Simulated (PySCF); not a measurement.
C3H8, triplet, at the geometry of the source list (a higher spin typed on purpose: for a closed-shell molecule this is an excited state) (in this run its highest filled SCF level lies above zero, so its values depend strongly on the basis, on diffuse functions most of all); PySCF with PBE/cc-pVDZ.

Here is a job for PySCF.
```python
from pyscf import gto, scf, dft

mol = gto.Mole()
mol.atom = '''
    C     1.12840000    0.51630000   -0.31860000
    C     0.13190000   -0.60600000   -0.05960000
    C    -1.22700000   -0.06370000    0.36310000
    H     2.09270000    0.11340000   -0.61920000
    H     0.76850000    1.17070000   -1.10960000
    H     1.27120000    1.11390000    0.57910000
    H     0.52000000   -1.26200000    0.72310000
    H     0.01720000   -1.20520000   -0.96590000
    H    -1.92660000   -0.87630000    0.54410000
    H    -1.13690000    0.52100000    1.27610000
    H    -1.63960000    0.57770000   -0.41260000
'''
mol.basis = 'cc-pvdz'
mol.spin = 2
mol.verbose = 4
mol.build()

mf = dft.UKS(mol)
mf.xc = 'pbe'
mf.kernel()
mf.analyze()
```

The log (banner, timings and long lists left out):

```
PySCF version 2.14.0

[INPUT] verbose = 4
[INPUT] num. atoms = 11
[INPUT] num. electrons = 26
[INPUT] charge = 0
[INPUT] spin (= nelec alpha-beta = 2S) = 2
[INPUT] symmetry False subgroup None
[INPUT] Mole.unit = angstrom
[INPUT] Symbol           X                Y                Z      unit          X                Y                Z       unit  Magmom
[...]
nuclear repulsion = 82.9765381213175
number of shells = 39
number of NR pGTOs = 134
number of NR cGTOs = 82
basis = cc-pvdz
ecp = {}

******** <class 'pyscf.dft.uks.UKS'> ********
method = UKS
initial guess = minao
damping factor = 0
level_shift factor = 0
DIIS = <class 'pyscf.scf.diis.CDIIS'>
diis_start_cycle = 1
diis_space = 8
diis_damp = 0
SCF conv_tol = 1e-09
SCF conv_tol_grad = None
SCF max_cycles = 50
direct_scf = True
direct_scf_tol = 1e-13
number electrons alpha = 14  beta = 12
XC library pyscf.dft.libxc version 7.1.2
    S. Lehtola, C. Steigemann, M. J. T. Oliveira, and M. A. L. Marques,  SoftwareX 7, 1–5 (2018)
XC functionals = pbe
    J. P. Perdew, K. Burke, and M. Ernzerhof,  Phys. Rev. Lett. 77, 3865 (1996)
    J. P. Perdew, K. Burke, and M. Ernzerhof,  Phys. Rev. Lett. 78, 1396 (1997)
    J. P. Perdew, K. Burke, and M. Ernzerhof,  Phys. Rev. Lett. 77, 3865 (1996)
    J. P. Perdew, K. Burke, and M. Ernzerhof,  Phys. Rev. Lett. 78, 1396 (1997)
radial grids:
    Treutler-Ahlrichs [JCP 102, 346 (1995); DOI:10.1063/1.469408] (M4) radial grids

becke partition: Becke, JCP 88, 2547 (1988); DOI:10.1063/1.454033
pruning grids: <function nwchem_prune>
grids dens level: 3
symmetrized grids: False
atomic radii adjust function: <function treutler_atomic_radii_adjust>
small_rho_cutoff = 0
Set gradient conv threshold to 3.16228e-05
tot grids = 120824
init E= -118.862595116096

cycle= 1 E= -118.582644920523  delta_E= 0.28  |g|= 0.285  |ddm|= 5.33

cycle= 2 E= -118.444067837499  delta_E= 0.139  |g|= 0.525  |ddm|= 3.32

cycle= 3 E= -118.620003207014  delta_E= -0.176  |g|= 0.114  |ddm|= 3.21

cycle= 4 E= -118.627715998223  delta_E= -0.00771  |g|= 0.0648  |ddm|= 1.25

cycle= 5 E= -118.629918648996  delta_E= -0.0022  |g|= 0.0272  |ddm|= 0.561

cycle= 6 E= -118.630429912924  delta_E= -0.000511  |g|= 0.00506  |ddm|= 0.262

cycle= 7 E= -118.630444902707  delta_E= -1.5e-05  |g|= 0.00215  |ddm|= 0.0566

cycle= 8 E= -118.630438436467  delta_E= 6.47e-06  |g|= 0.00342  |ddm|= 0.0362

cycle= 9 E= -118.630448781784  delta_E= -1.03e-05  |g|= 0.000555  |ddm|= 0.0211

cycle= 10 E= -118.630449067614  delta_E= -2.86e-07  |g|= 0.000118  |ddm|= 0.00583

cycle= 11 E= -118.630449047099  delta_E= 2.05e-08  |g|= 0.000175  |ddm|= 0.00186

cycle= 12 E= -118.630449080501  delta_E= -3.34e-08  |g|= 3.61e-05  |ddm|= 0.00129

cycle= 13 E= -118.630449081447  delta_E= -9.46e-10  |g|= 1.82e-05  |ddm|= 0.000219

Extra cycle  E= -118.630449080458  delta_E= 9.89e-10  |g|= 4.07e-05  |ddm|= 0.000333
converged SCF energy = -118.630449080458  <S^2> = 2.0013794  2S+1 = 3.0009195
**** SCF Summaries ****
Total Energy =                        -118.630449080457964
Nuclear Repulsion Energy =              82.976538121317475
One-electron Energy =                 -321.162504733236005
Two-electron Energy =                  119.555517531460566
Two-electron Coulomb Energy =          138.504280052017833
DFT Exchange-Correlation Energy =      -18.948762520557271
**** MO energy ****
                             alpha | beta                alpha | beta
[...]
To work with the spin densities directly, `use mulliken_meta_spin()` only printing them here.

 ** Mulliken spin pop alpha/beta on meta-lowdin orthogonal AOs **
 ** Mulliken Spin Density (per AO)  **
spin_pop of  0 C 1s        0.00000
spin_pop of  0 C 2s        0.04331
spin_pop of  0 C 3s        0.00272
spin_pop of  0 C 2px       0.01554
spin_pop of  0 C 2py       0.01646
spin_pop of  0 C 2pz       0.09607
spin_pop of  0 C 3px       0.00134
spin_pop of  0 C 3py       0.00508
spin_pop of  0 C 3pz       0.00063
spin_pop of  0 C 3dxy     -0.00006
spin_pop of  0 C 3dyz      0.00041
spin_pop of  0 C 3dz^2     0.00010
spin_pop of  0 C 3dxz     -0.00001
spin_pop of  0 C 3dx2-y2    0.00025
spin_pop of  1 C 1s       -0.00000
spin_pop of  1 C 2s        0.07360
spin_pop of  1 C 3s        0.00366
spin_pop of  1 C 2px       0.02486
spin_pop of  1 C 2py       0.03036
spin_pop of  1 C 2pz       0.19709
spin_pop of  1 C 3px       0.00026
spin_pop of  1 C 3py       0.00439
spin_pop of  1 C 3pz       0.00113
spin_pop of  1 C 3dxy      0.00006
spin_pop of  1 C 3dyz      0.00088
spin_pop of  1 C 3dz^2     0.00012
spin_pop of  1 C 3dxz      0.00006
spin_pop of  1 C 3dx2-y2    0.00024
spin_pop of  2 C 1s        0.00000
spin_pop of  2 C 2s        0.04332
spin_pop of  2 C 3s        0.00272
spin_pop of  2 C 2px       0.02955
spin_pop of  2 C 2py       0.00057
spin_pop of  2 C 2pz       0.09799
spin_pop of  2 C 3px       0.00388
spin_pop of  2 C 3py       0.00221
spin_pop of  2 C 3pz       0.00096
spin_pop of  2 C 3dxy      0.00012
spin_pop of  2 C 3dyz      0.00038
spin_pop of  2 C 3dz^2     0.00011
spin_pop of  2 C 3dxz      0.00001
spin_pop of  2 C 3dx2-y2    0.00005
spin_pop of  3 H 1s        0.03686
spin_pop of  3 H 2s        0.02194
spin_pop of  3 H 2px      -0.00006
spin_pop of  3 H 2py       0.00013
spin_pop of  3 H 2pz      -0.00001
spin_pop of  4 H 1s        0.10783
spin_pop of  4 H 2s        0.03662
spin_pop of  4 H 2px       0.00053
spin_pop of  4 H 2py       0.00040
spin_pop of  4 H 2pz       0.00010
spin_pop of  5 H 1s        0.10793
spin_pop of  5 H 2s        0.03663
spin_pop of  5 H 2px       0.00019
spin_pop of  5 H 2py       0.00043
spin_pop of  5 H 2pz       0.00041
spin_pop of  6 H 1s        0.21731
spin_pop of  6 H 2s        0.08089
spin_pop of  6 H 2px       0.00006
spin_pop of  6 H 2py       0.00037
spin_pop of  6 H 2pz       0.00087
spin_pop of  7 H 1s        0.21779
spin_pop of  7 H 2s        0.08107
spin_pop of  7 H 2px       0.00014
spin_pop of  7 H 2py       0.00041
spin_pop of  7 H 2pz       0.00076
spin_pop of  8 H 1s        0.03687
spin_pop of  8 H 2s        0.02194
spin_pop of  8 H 2px       0.00002
spin_pop of  8 H 2py       0.00004
spin_pop of  8 H 2pz      -0.00000
spin_pop of  9 H 1s        0.10805
spin_pop of  9 H 2s        0.03664
spin_pop of  9 H 2px       0.00082
spin_pop of  9 H 2py       0.00014
spin_pop of  9 H 2pz       0.00007
spin_pop of  10 H 1s        0.10777
spin_pop of  10 H 2s        0.03662
spin_pop of  10 H 2px       0.00039
spin_pop of  10 H 2py       0.00013
spin_pop of  10 H 2pz       0.00050
 ** Mulliken Spin Density (per atom)  **
spin density of  0 C =      0.18183
spin density of  1 C =      0.33671
spin density of  2 C =      0.18188
spin density of  3 H =      0.05886
spin density of  4 H =      0.14547
spin density of  5 H =      0.14558
spin density of  6 H =      0.29951
spin density of  7 H =      0.30017
spin density of  8 H =      0.05886
spin density of  9 H =      0.14572
spin density of  10 H =      0.14542
 ** Mulliken pop alpha/beta on meta-lowdin orthogonal AOs **
 ** Mulliken pop       alpha | beta **
In total            14.00000 | 12.00000
 ** Mulliken atomic charges   ( Nelec_alpha | Nelec_beta ) **
charge of  0C =     -0.31240  (     3.24711      3.06529 )
charge of  1C =     -0.13908  (     3.23789      2.90118 )
charge of  2C =     -0.31238  (     3.24713      3.06525 )
charge of  3H =      0.07210  (     0.49338      0.43452 )
charge of  4H =      0.11184  (     0.51682      0.37134 )
charge of  5H =      0.11191  (     0.51684      0.37125 )
charge of  6H =      0.08611  (     0.60670      0.30719 )
charge of  7H =      0.08603  (     0.60707      0.30690 )
charge of  8H =      0.07210  (     0.49338      0.43452 )
charge of  9H =      0.11194  (     0.51689      0.37117 )
charge of  10H =      0.11183  (     0.51679      0.37138 )
Dipole moment(X, Y, Z, Debye): -0.13759,  0.63361,  0.06446
```
